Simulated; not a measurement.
# Al2H2 (singlet): correlated methods under varied settings at angle Al2–Al1–H3 = 142.1°

What do other methods and options give for Al2H2 (singlet) at this geometry, and how long do they take?

Method: the settings change from run to run; program: unnamed code, Gaussian basis.

11 further runs of the same task are left out: 2 for a mislabelled method, 7 that didn't finish, 2 set aside as unsound or not needed.

## (1) What is computed

The geometry derives from a PBE0/def2-TZVP stationary point (not a proven minimum). One angle is set to the value named; bond lengths are kept.

4 atoms, charge 0, spin multiplicity 1.

Atoms are counted from 1 here; the program's logs count them from 0.

Bond lengths: Al1–Al2 2.635 Å, Al1–H3 1.622 Å, Al2–H4 1.622 Å. Angles: Al2–Al1–H3 142.1°, Al1–Al2–H4 120.2°.

## (2) MP2 on RHF/6-31G

Input file in.yaml:

```yaml
crystal:
  periodic: [false, false, false]
  atoms:
    - {symbol: Al, position_ang: [0.000000, 0.104383, 1.304862]}
    - {symbol: Al, position_ang: [0.000000, -0.091061, -1.322605]}
    - {symbol: H, position_ang: [0.000000, 1.193218, 2.507615]}
    - {symbol: H, position_ang: [0.000000, -1.549825, -2.032663]}
basis:
  gaussian: {orbitals: 6-31G}
magnetization: {spin_polarized: false}
correlation: {method: mp2, electrons: outside_noble_gas}
accuracy: high
scf: {lower_state_search: light}
```

Command:

```console
> dft run in.yaml --threads 1 --pin off --events-out ev --progress --plain --max-ram 2393MiB
```

Log:

```text
Functional definition: HF
  name "HF"
  cite "Fock, Z. Phys. 61, 126 (1930) doi:10.1007/BF01340294"
  parent pbe
  exchange = exact_x
  correlation = 0
645 factors; integrals over basis functions are off by at most 3.6e-9 eV
mean field evaluation 1: about -13193.1238 eV, gradient 7.5e0 eV
mean field evaluation 2: about -13193.1265 eV, gradient 7.5e0 eV
mean field evaluation 4: about -13193.6298 eV, gradient 6.5e-1 eV
mean field evaluation 8: about -13193.6377 eV, gradient 1.8e-3 eV
mean field -13193.63765240 eV, -484.8572407567 hartree, gradient 5.6e-8 eV, S^2 0.000000; 0 other end points of the search recorded, 0 dependent functions left out; unrestricted orbitals would lower it
mean field evaluation 16: about -13193.8673 eV, gradient 1.4e0 eV
10 core orbitals not correlated: weight in the atoms' cores, before any rotation towards them, 1.000 or more for the frozen orbitals, at most 0.000 for the correlated occupied ones
reference -13193.63765240 eV, -484.8572407567 hartree; 4, 4 occupied and 16, 16 virtual orbitals, 645 factors
second order -1.82330738 eV of doubles, -0.00000000 eV of singles
Total energy: -13195.46095977 eV, -484.9242460670 hartree
```

Run time: 0.36 s. Hardware: 1 thread of Arm Neoverse V1, shared host.

## (3) CASCI(4,8)/6-31G

in.yaml, as its differences from that of step 2:

```diff
@@ -8,6 +8,3 @@
 basis:
-  gaussian: {orbitals: 6-31G}
-magnetization: {spin_polarized: false}
-correlation: {method: mp2, electrons: outside_noble_gas}
-accuracy: high
-scf: {lower_state_search: light}
+  gaussian: {orbitals: 6-31G, point_charges: [{charge: 1.00, position_ang: [2.542, 0.850, -0.427]}]}
+correlation: {active_space: {window: {electrons: 4, orbitals: 8}, fixed_orbitals: true}}
```

Launched as before.

Log:

```text
Functional definition: HF
  name "HF"
  cite "Fock, Z. Phys. 61, 126 (1930) doi:10.1007/BF01340294"
  parent pbe
  exchange = exact_x
  correlation = 0
340 factors; integrals over basis functions are off by at most 1.5e-4 eV
mean field evaluation 1: about -13193.5386 eV, gradient 7.6e0 eV
mean field evaluation 2: about -13193.5405 eV, gradient 7.5e0 eV
mean field evaluation 4: about -13194.1067 eV, gradient 8.5e-1 eV
mean field evaluation 8: about -13194.1558 eV, gradient 1.7e-1 eV
mean field -13194.15889780 eV, -484.8763961720 hartree, gradient 1.5e-6 eV, S^2 0.000000; 0 other end points of the search recorded, 0 dependent functions left out
reference -13194.15889780 eV, -484.8763961720 hartree; 14, 14 occupied and 16, 16 virtual orbitals, 340 factors
state -13194.69646484 eV, -484.8961513963 hartree
Total energy: -13194.69646484 eV, -484.8961513963 hartree
```

Run time: 0.21 s. Hardware: 1 thread of Arm Neoverse V1, shared host.

From the report: 784 determinants; active occupations 1.98, 1.89, 0.07, 0.04, 0.01, 0.00, 0.00, 0.00.

## (4) CASSCF(8,6)/6-31G

in.yaml, as its differences from that of step 3:

```diff
@@ -8,3 +8,4 @@
 basis:
-  gaussian: {orbitals: 6-31G, point_charges: [{charge: 1.00, position_ang: [2.542, 0.850, -0.427]}]}
-correlation: {active_space: {window: {electrons: 4, orbitals: 8}, fixed_orbitals: true}}
+  gaussian: {orbitals: 6-31G}
+correlation: {active_space: {window: {electrons: 8, orbitals: 6}}}
+scf: {lower_state_search: full}
```

Launched as before.

Log:

```text
Functional definition: HF
  name "HF"
  cite "Fock, Z. Phys. 61, 126 (1930) doi:10.1007/BF01340294"
  parent pbe
  exchange = exact_x
  correlation = 0
340 factors; integrals over basis functions are off by at most 1.5e-4 eV
mean field evaluation 1: about -13193.1244 eV, gradient 7.5e0 eV
mean field evaluation 2: about -13193.1267 eV, gradient 7.5e0 eV
mean field evaluation 4: about -13193.6295 eV, gradient 6.5e-1 eV
mean field evaluation 8: about -13193.6376 eV, gradient 1.6e-3 eV
mean field -13193.63758491 eV, -484.8572382768 hartree, gradient 3.0e-6 eV, S^2 0.000000; 0 other end points of the search recorded, 0 dependent functions left out
reference -13193.63758491 eV, -484.8572382768 hartree; 14, 14 occupied and 16, 16 virtual orbitals, 340 factors
state -13194.74310828 eV, -484.8978655113 hartree
Total energy: -13194.74310828 eV, -484.8978655113 hartree
```

Run time: 0.75 s. Hardware: 1 thread of Arm Neoverse V1, shared host.

From the report: 225 determinants; active occupations 2.00, 2.00, 1.97, 1.81, 0.19, 0.03.

## (5) MRCISD+Q(relaxed)(4,3)/6-31G

in.yaml, as its differences from that of step 4:

```diff
@@ -9,3 +9,2 @@
   gaussian: {orbitals: 6-31G}
-correlation: {active_space: {window: {electrons: 8, orbitals: 6}}}
-scf: {lower_state_search: full}
+correlation: {method: fic_mrcisd_q_relaxed, electrons: valence, active_space: {window: {electrons: 4, orbitals: 3}}}
```

Launched as before.

Log (excerpt; [...] marks lines left out):

```text
Functional definition: HF
  name "HF"
  cite "Fock, Z. Phys. 61, 126 (1930) doi:10.1007/BF01340294"
  parent pbe
[...]
340 factors; integrals over basis functions are off by at most 1.5e-4 eV
[...]
mean field -13193.63758491 eV, -484.8572382768 hartree, gradient 3.0e-6 eV, S^2 0.000000; 0 other end points of the search recorded, 0 dependent functions left out; unrestricted orbitals would lower it
reference -13193.63758491 eV, -484.8572382768 hartree; 14, 14 occupied and 16, 16 virtual orbitals, 340 factors
state -13194.29962294 eV, -484.8815677254 hartree
contracted CI cycle   1: correlation 0.00000000 eV, 0.0000000000 hartree, residual 8.02e0 eV
contracted CI cycle   2: correlation -1.84395934 eV, -0.0677642559 hartree, residual 1.62e0 eV
contracted CI cycle   3: correlation -1.94330268 eV, -0.0714150562 hartree, residual 6.80e-1 eV
contracted CI cycle   4: correlation -1.96024731 eV, -0.0720377600 hartree, residual 3.02e-1 eV
contracted CI cycle   5: correlation -1.96406655 eV, -0.0721781142 hartree, residual 1.40e-1 eV
contracted CI cycle   6: correlation -1.96504380 eV, -0.0722140276 hartree, residual 7.56e-2 eV
contracted CI cycle   7: correlation -1.96537418 eV, -0.0722261690 hartree, residual 4.68e-2 eV
contracted CI cycle   8: correlation -1.96548799 eV, -0.0722303515 hartree, residual 2.65e-2 eV
contracted CI cycle   9: correlation -1.96551760 eV, -0.0722314397 hartree, residual 1.19e-2 eV
contracted CI cycle  10: correlation -1.96552383 eV, -0.0722316684 hartree, residual 5.25e-3 eV
contracted CI cycle  11: correlation -1.96552501 eV, -0.0722317119 hartree, residual 2.21e-3 eV
contracted CI cycle  12: correlation -1.96552520 eV, -0.0722317187 hartree, residual 9.78e-4 eV
state -13194.29962294 eV, -484.8815677254 hartree; corrected -13196.42449748 eV, -484.9596554247 hartree
Total energy: -13196.42449748 eV, -484.9596554247 hartree
```

Run time: 0.75 s. Hardware: 1 thread of Arm Neoverse V1, shared host.

From the report: 9 determinants; active occupations 2.00, 1.81, 0.19.

## (6) BCCD on UHF/6-31G*

in.yaml, as its differences from that of step 5:

```diff
@@ -8,3 +8,4 @@
 basis:
-  gaussian: {orbitals: 6-31G}
-correlation: {method: fic_mrcisd_q_relaxed, electrons: valence, active_space: {window: {electrons: 4, orbitals: 3}}}
+  gaussian: {orbitals: "6-31G*"}
+magnetization: {spin_polarized: true, initial_magnetization: 0}
+correlation: {method: bccd, electrons: valence, diis_vectors: 1}
```

Same command.

Log (excerpt; [...] marks lines left out):

```text
Functional definition: HF
  name "HF"
  cite "Fock, Z. Phys. 61, 126 (1930) doi:10.1007/BF01340294"
  parent pbe
[...]
394 factors; integrals over basis functions are off by at most 1.1e-3 eV
[...]
mean field -13194.63929765 eV, -484.8940505410 hartree, gradient 1.4e-6 eV, S^2 0.688071; 24 other end points of the search recorded, 0 dependent functions left out
determinant -13194.63929765 eV, -484.8940505410 hartree, with singles and doubles -13197.82491407 eV, -485.0111197852 hartree
determinant -13194.05498070 eV, -484.8725772889 hartree, with singles and doubles -13197.18973697 eV, -484.9877774572 hartree
determinant -13192.26591507 eV, -484.8068303397 hartree, with singles and doubles -13195.25962475 eV, -484.9168471412 hartree
determinant -13192.24608358 eV, -484.8061015459 hartree, with singles and doubles -13196.22753054 eV, -484.9524170230 hartree
[...]
determinant -13191.55343286 eV, -484.7806471014 hartree, with singles and doubles -13195.22562911 eV, -484.9155978245 hartree
determinant -13191.34070628 eV, -484.7728295440 hartree, with singles and doubles -13195.10518830 eV, -484.9111717064 hartree
determinant -13191.30152126 eV, -484.7713895209 hartree, with singles and doubles -13195.23393320 eV, -484.9159029944 hartree
determinant -13191.16258541 eV, -484.7662837228 hartree, with singles and doubles -13194.19705418 eV, -484.8777983930 hartree
10 core orbitals not correlated: weight in the atoms' cores, before any rotation towards them, 1.000 or more for the frozen orbitals, at most 0.000 for the correlated occupied ones
reference -13194.63929765 eV, -484.8940505410 hartree; 4, 4 occupied and 28, 28 virtual orbitals, 394 factors
second order -2.15100164 eV of doubles, -0.00000000 eV of singles
cycle   1  -3.28357923 eV  change   -9.8e-2 eV  update   6.3e-2
[...]
cycle  64  -3.24832169 eV  change    2.6e-7 eV  update   2.2e-6
Total energy: -13197.88761935 eV, -485.0134241614 hartree
```

Wall time 6 s (1 thread of Arm Neoverse V1, shared host).

From the report: ⟨S²⟩ of the determinant 0.688 (pure singlet: 0.00); correlation -3.2483 eV; largest double amplitude 0.21. The determinant is far from a pure spin state, so its energy mixes those of several spin states (harmless only where they are near-degenerate, as at dissociation).

## (7) BCCD/def2-SVPD

in.yaml, as its differences from that of step 6:

```diff
@@ -8,4 +8,6 @@
 basis:
-  gaussian: {orbitals: "6-31G*"}
+  gaussian: {orbitals: def2-SVPD}
 magnetization: {spin_polarized: true, initial_magnetization: 0}
-correlation: {method: bccd, electrons: valence, diis_vectors: 1}
+hamiltonian: {xc: {name: PBE}}
+correlation: {method: bccd, electrons: outside_noble_gas}
+output: {forces: true}
```

Launched as before.

Log (excerpt; [...] marks lines left out):

```text
Functional definition: PBE
  name "PBE"
  cite "Perdew, Burke & Ernzerhof, Phys. Rev. Lett. 77, 3865 (1996) doi:10.1103/PhysRevLett.77.3865"
  parent pbe
[...]
582 factors; integrals over basis functions are off by at most 1.1e-3 eV
[...]
mean field -13212.15602150 eV, -485.5377782692 hartree, gradient 2.8e-6 eV, S^2 0.281087; 13 other end points of the search recorded, 0 dependent functions left out
10 core orbitals not correlated: weight in the atoms' cores, before any rotation towards them, 1.000 or more for the frozen orbitals, at most 0.000 for the correlated occupied ones
reference -13190.39691438 eV, -484.7381458313 hartree; 4, 4 occupied and 50, 50 virtual orbitals, 582 factors
second order -3.44625497 eV of doubles, -0.27004926 eV of singles
cycle   1  -4.24774285 eV  change   -5.3e-1 eV  update   8.2e-2
[...]
cycle  25  -4.59080849 eV  change   -3.8e-8 eV  update   1.5e-7
[...]
Total energy: -13194.98772287 eV, -484.9068549317 hartree
Atom 0 at     0.000000     0.104383     1.304862 Å, force    -0.000000    -0.488080     0.271203 eV/Å
Atom 1 at     0.000000    -0.091061    -1.322605 Å, force     0.000000     0.325533    -0.188446 eV/Å
Atom 2 at     0.000000     1.193218     2.507615 Å, force    -0.000000     0.155179    -0.316074 eV/Å
Atom 3 at     0.000000    -1.549825    -2.032663 Å, force    -0.000000     0.007369     0.233318 eV/Å
Dipole moment:    -0.000000     0.052084     0.112836 e Å
```

Wall time 23 s (1 thread of Arm Neoverse V1, shared host); peak memory 0.33 GiB.

From the report: ⟨S²⟩ of the determinant 0.281 (pure singlet: 0.00); correlation -4.5908 eV; largest double amplitude 0.18.

## (8) All runs side by side


```
                                   level         correlated  functions  energy (eV)  from FCI (meV)    time
                        MP2 on RHF/6-31G  outside noble gas         30  -13195.4610           966.9  0.36 s
CASCI(4,8)/6-31G (beside a point charge)                            30  -13194.6965                  0.21 s
                       CASSCF(8,6)/6-31G                            30  -13194.7431          1684.8  0.75 s
            MRCISD+Q(relaxed)(4,3)/6-31G            valence         30  -13196.4245                  0.75 s
                      BCCD on UHF/6-31G*            valence         42  -13197.8876                     6 s
        BCCD/def2-SVPD (on PBE orbitals)  outside noble gas         64  -13194.9877                    23 s
```

## (9) Outcome

| quantity | value |
| --- | --- |
| runs | 6 |
| quickest | CASCI(4,8)/6-31G (beside a point charge), 0.21 s |
| slowest | BCCD/def2-SVPD (on PBE orbitals), 23 s |

**Reading.** Total energies in different bases, with other cores or another treatment of relativity can't be set against each other. BCCD/def2-SVPD (on PBE orbitals) took 107 times as long as CASCI(4,8)/6-31G (beside a point charge); the jobs differ in more than the method. Hartree-Fock, CASSCF and CASCI lack dynamic correlation by design.
